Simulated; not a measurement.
## Cr, first-principles data

Cr:
```
CELL_PARAMETERS angstrom
      2.86579     0.00000     0.00000
      0.00000     2.86579     0.00000
      0.00000     0.00000     2.86579
ATOMIC_POSITIONS crystal
  Cr 0.00000 0.00000 0.00000
  Cr 0.50000 0.50000 0.50000
```
The run is spin-polarised; directions of the spins, atom by atom: ↑ ↓.

Space group Im-3m (No. 229), bcc (W type); conventional cell a = 2.866 Å, b = 2.866 Å, c = 2.866 Å, α = 90.00°, β = 90.00°, γ = 90.00°.

Method: plane-wave PAW PBE. Structure relaxed to zero pressure with the same functional. Other levels are named where they apply.

**Cell and energy**

| Property | Result |
|---|---|
| Volume per atom | 11.77 Å³ |
| Density | 7.34 g/cm³ |

**Electronic structure**

| Property | Value |
|---|---|
| Electronic character | metallic (no gap) |
| Density of states at the Fermi level | 0.31 states/eV per atom (mean over ±0.08 eV) |

**Magnetism**

| Quantity | Result |
|---|---|
| Magnetic order | antiferromagnetic |
| Net moment | 0.00 μB per atom |

**Mechanics**

| Property | Value |
|---|---|
| Bulk modulus (Birch–Murnaghan fit) | 182 GPa |
| Pressure derivative B′ | 6.3 |

Measured values beside these (the calculation is for a static lattice, so differences also hold thermal and zero-point effects unless the basis says static lattice):

```tsv
quantity	measured	PBE	basis and source
a (Å)	2.877	2.866	static lattice; 0 K; corrected for temperature and zero-point phonon effects; as given in H. Levämäki, M. P. J. Punkkinen, K. Kokko et al., Physical Review B (2014), arXiv:1402.3671
B₀ (GPa)	194	182	static lattice; 0 K; corrected for temperature and zero-point phonon effects; sources disagree; as given in H. Levämäki, M. P. J. Punkkinen, K. Kokko et al., Physical Review B (2014), arXiv:1402.3671
```

The cell was relaxed with PBE under the symmetry of its start, as lowered by the spin order. Spin order of the final state: antiferromagnetic, chosen from 3 collinear starts compared on coarse meshes (ties went to the first, and starts can fall back to one state), not a proven ground state. Textbook magnetic order: a spin-density-wave antiferromagnet. Point labels and valley counts follow the cell and symmetry of the run, lower than the named group.

Potentials: the earlier of the program's two PAW sets.
